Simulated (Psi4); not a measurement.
**C3H5Cl (SMILES C/C=C/Cl) at revPBE/cc-pVDZ**

What is the vertical singlet–triplet gap of C3H5Cl at revPBE/cc-pVDZ? 

The calculation is run with Psi4 1.11.

6 further runs of the same task are left out: 6 that didn't finish.

**The experiment to reproduce.**

NIST CCCBDB quotes, for the gas: dipole moment 1.97 D.

How close the calculation comes is told below.

## (1) The structure to begin with

The species is C3H5Cl (9 atoms), meant as a singlet with charge 0. As SMILES, `C/C=C/Cl`. Geometry: relaxed at PBE0-D4/def2-TZVP.

Bond lengths: C1–C2 1.489 Å, C2–C3 1.323 Å, C3–Cl4 1.723 Å, C1–H5 1.094 Å, C1–H6 1.091 Å, C1–H7 1.094 Å, C2–H8 1.086 Å, C3–H9 1.083 Å. Some angles: C1–C2–C3 123.3°, C2–C3–Cl4 123.4°, C1–C2–H8 117.8°, C3–C2–H8 118.8°, C2–C1–H5 110.9°, C2–C1–H6 111.7°, C2–C1–H7 110.9°, C2–C3–H9 123.5°, Cl4–C3–H9 113.2°, H5–C1–H6 108.2°.

## (2) Energy and gradient at revPBE/cc-pVDZ

job.dat reads:

```
memory 1600 MB

molecule geom {
  C
  C 1 1.48922
  C 2 1.322655 1 123.34001
  Cl 3 1.7232 2 123.37609 1 -179.98205
  H 1 1.094235 2 110.86547 3 -120.75812
  H 1 1.091387 5 108.20675 2 -122.79293
  H 1 1.094238 6 108.2074 5 115.40913
  H 2 1.086352 3 118.84723 4 0.00673
  H 3 1.083335 2 123.468 8 179.99872
  units angstrom
  symmetry c1
}

set {
  basis                cc-pVDZ
  puream               true
  e_convergence        1e-09
  d_convergence        1e-08
  scf_type             pk
  dft_radial_points    99
  dft_spherical_points 590
}

result = gradient("revpbe")
```

Started as:

```
psi4 -n 1 job.dat job.out
```

job.out:

```text
[...]
  Running in c1 symmetry.
[...]
  Nuclear repulsion =  142.331554977188631
[...]
  Multiplicity = 1
[...]
  Nalpha       = 20
  Nbeta        = 20
[...]
    Number of basis functions: 85
[...]
   @RKS iter   1:  -576.94022300643906    1.00781e-01   1.04212e-02 ADIIS/DIIS
[...]
   @RKS iter  12:  -577.39627072900510   -1.47793e-12   5.31459e-09 DIIS
[...]
    Orbital Energies [Eh]
    ---------------------
    Doubly Occupied:
       1A   -100.686947     2A     -9.952651     3A     -9.917385
       4A     -9.915501     5A     -9.175404     6A     -6.994391
       7A     -6.983349     8A     -6.982562     9A     -0.795922
      10A     -0.712377    11A     -0.612635    12A     -0.510902
      13A     -0.423589    14A     -0.402781    15A     -0.376489
      16A     -0.342263    17A     -0.324648    18A     -0.313260
      19A     -0.262731    20A     -0.212178
[...]
  @RKS Final Energy:  -577.39627072900510
   => Energetics <=
    Nuclear Repulsion Energy =            142.3315549771886310
    One-Electron Energy =               -1074.5534132519601371
    Two-Electron Energy =                 401.1029928560789131
    DFT Exchange-Correlation Energy =     -46.2774053103124245
    Empirical Dispersion Energy =           0.0000000000000000
    VV10 Nonlocal Energy =                  0.0000000000000000
    Total Energy =                       -577.3962707290050957
[...]
 Multipole Moments:
 ------------------------------------------------------------------------------------
     Multipole            Electronic (a.u.)      Nuclear  (a.u.)        Total (a.u.)
 ------------------------------------------------------------------------------------
 L = 1.  Multiply by 2.5417464519 to convert [e a0] to [Debye]
 Dipole X            :         -0.0011352            0.0011862            0.0000510
 Dipole Y            :         -2.4856381            2.6063708            0.1207327
 Dipole Z            :          9.6450076          -10.3389502           -0.6939426
 Magnitude           :                                                    0.7043669
[...]
  -Total Gradient:
     Atom            X                  Y                   Z
    ------   -----------------  -----------------  -----------------
       1       -0.000010831811     0.000178279976    -0.002007150282
       2        0.000010632874    -0.013380220955     0.011157232568
       3        0.000003856511     0.012120839626    -0.005863367203
       4       -0.000002571794     0.001089771521    -0.017215181661
       5       -0.008754353512    -0.005509224185     0.004713437583
       6       -0.000000107560     0.009945249718     0.004898273620
       7        0.008753428674    -0.005506396035     0.004707637665
       8        0.000001001081    -0.010278846046    -0.004902091310
       9       -0.000001065618     0.011341478537     0.004512412342
[...]
```

It took 35 s on 1 thread of Intel Xeon Platinum 8488C (Sapphire Rapids), shared host; peak memory 0.98 GiB.

## (3) The triplet, same level

c3h5cl.xyz reads:

```xyz
9
C3H5Cl
C      0.174030     1.081720    -0.481760
C      0.079560    -0.394680    -0.311190
C     -0.271700    -0.974230     0.824660
Cl    -0.380880    -2.682470     1.023190
H     -0.499480     1.426620    -1.272190
H     -0.080490     1.611010     0.438130
H      1.185800     1.376040    -0.776810
H      0.312930    -1.019920    -1.168380
H     -0.519780    -0.424080     1.724330
```

job.py reads:

```python
import psi4

psi4.set_memory('1600 MB')
psi4.set_num_threads(1)
psi4.set_output_file('run.log', False)

with open('c3h5cl.xyz') as f:
    atoms = ''.join(f.readlines()[2:])
geom = psi4.geometry('0 3\n' + atoms + 'symmetry c1\nno_reorient\nno_com')

psi4.set_options({
    'basis': 'cc-pVDZ',
    'reference': 'uks',
    'puream': True,
    'e_convergence': 1e-09,
    'd_convergence': 1e-08,
    'scf_type': 'pk',
    'dft_radial_points': 99,
    'dft_spherical_points': 590,
    'maxiter': 100,
})

energy_value, wavefunction = psi4.gradient('revpbe', return_wfn=True)
print('gradient / Eh bohr^-1')
print(energy_value.np.round(6))
print(f'energy = {wavefunction.energy():.10f} Eh')
for k, v in sorted(psi4.core.scalar_variables().items()):
    print(f'{k:45s} {v:18.10f}')
```

Started as:

```
python job.py
```

run.log (excerpt; [...] marks lines left out):

```text
[...]
  Running in c1 symmetry.
[...]
  Nuclear repulsion =  142.331544706865827
[...]
  Multiplicity = 3
[...]
  Nalpha       = 21
  Nbeta        = 19
[...]
    Number of basis functions: 85
[...]
   @UKS iter   1:  -576.30916396309510    7.31839e-01   1.36672e-02 ADIIS/DIIS
[...]
   @UKS iter  15:  -577.24024796052913   -1.02318e-12   2.92245e-09 DIIS
[...]
   @S^2 Observed:                2.005901995E+00
[...]
  @UKS Final Energy:  -577.24024796052913
   => Energetics <=
    Nuclear Repulsion Energy =            142.3315447068658273
    One-Electron Energy =               -1074.1730155238444695
    Two-Electron Energy =                 400.9183120252407662
    DFT Exchange-Correlation Energy =     -46.3170891687912132
    Empirical Dispersion Energy =           0.0000000000000000
    VV10 Nonlocal Energy =                  0.0000000000000000
    Total Energy =                       -577.2402479605291319
[...]
 Multipole Moments:
 ------------------------------------------------------------------------------------
     Multipole            Electronic (a.u.)      Nuclear  (a.u.)        Total (a.u.)
 ------------------------------------------------------------------------------------
 L = 1.  Multiply by 2.5417464519 to convert [e a0] to [Debye]
 Dipole X            :         11.7317114          -11.6872758            0.0444356
 Dipole Y            :         84.2711265          -83.8196716            0.4514550
 Dipole Z            :        -31.3414096           31.2363603           -0.1050493
 Magnitude           :                                                    0.4656409
[...]
  -Total Gradient:
     Atom            X                  Y                   Z
    ------   -----------------  -----------------  -----------------
       1        0.002351928455     0.016936932291    -0.006304409715
       2       -0.052549359257    -0.077912331823     0.170812328800
       3        0.053642318445     0.080722004005    -0.174204863354
       4       -0.001053346833     0.000934751051     0.003643460229
       5        0.007816632571    -0.007684524040     0.010947259858
       6        0.002466515325    -0.006861412160    -0.009091664215
       7       -0.012904373128    -0.007065378711     0.004856765636
       8       -0.002616379375     0.003229508990     0.009249162124
       9        0.002846356902    -0.002300691741    -0.009909113930
[...]
```

On the terminal:

```text
gradient / Eh bohr^-1
[[ 0.002352  0.016937 -0.006304]
 [-0.052549 -0.077912  0.170812]
 [ 0.053642  0.080722 -0.174205]
 [-0.001053  0.000935  0.003643]
 [ 0.007817 -0.007685  0.010947]
 [ 0.002467 -0.006861 -0.009092]
 [-0.012904 -0.007065  0.004857]
 [-0.002616  0.00323   0.009249]
 [ 0.002846 -0.002301 -0.009909]]
energy = -577.2402479605 Eh
CURRENT ENERGY                                   -577.2402479605
CURRENT REFERENCE ENERGY                         -577.2402479605
DD SOLVATION ENERGY                                 0.0000000000
DFT FUNCTIONAL TOTAL ENERGY                      -577.2402479605
DFT TOTAL ENERGY                                 -577.2402479605
DFT VV10 ENERGY                                     0.0000000000
DFT XC ENERGY                                     -46.3170891688
GRID ELECTRONS ALPHA                               21.0000002777
GRID ELECTRONS BETA                                19.0000002517
GRID ELECTRONS TOTAL                               40.0000005295
NUCLEAR REPULSION ENERGY                          142.3315447069
ONE-ELECTRON ENERGY                             -1074.1730155238
PCM POLARIZATION ENERGY                             0.0000000000
PE ENERGY                                           0.0000000000
SCF ITERATION ENERGY                             -577.2402479605
SCF ITERATIONS                                     15.0000000000
SCF TOTAL ENERGY                                 -577.2402479605
TWO-ELECTRON ENERGY                               400.9183120252
XC GRID RADIAL POINTS                              99.0000000000
XC GRID SPHERICAL POINTS                          590.0000000000
XC GRID TOTAL POINTS                           492203.0000000000
```

Run time: 50 s. Hardware: 1 thread of Intel Xeon Platinum 8488C (Sapphire Rapids), shared host; peak memory 0.98 GiB.

## (4) Results

At revPBE/cc-pVDZ:

| quantity | value |
| --- | --- |
| singlet: total energy | -577.39627 Eh |
| singlet: dipole moment | 1.79 D |
| singlet: HOMO energy | -5.77 eV |
| singlet: LUMO energy | -0.60 eV |
| singlet: HOMO–LUMO gap | 5.17 eV |
| singlet: largest force on an atom | 0.896 eV/Å |
| triplet: total energy | -577.24025 Eh |
| triplet: dipole moment | 1.18 D |
| triplet: HOMO energy (highest over α and β) | -1.57 eV |
| triplet: ⟨S²⟩ | 2.006 |
| triplet: largest force on an atom | 10.251 eV/Å |
| vertical energy of the triplet above the singlet | 4.246 eV |

At this shape the triplet lies 4.25 eV (410 kJ/mol) above the singlet. The largest force (singlet) is 0.90 eV/Å: the shape isn't a stationary point for this species at this level. At revPBE/cc-pVDZ: Experiment gives 1.97 D for the dipole moment (NIST CCCBDB), so the computed value is 0.18 D (9 %) too low.
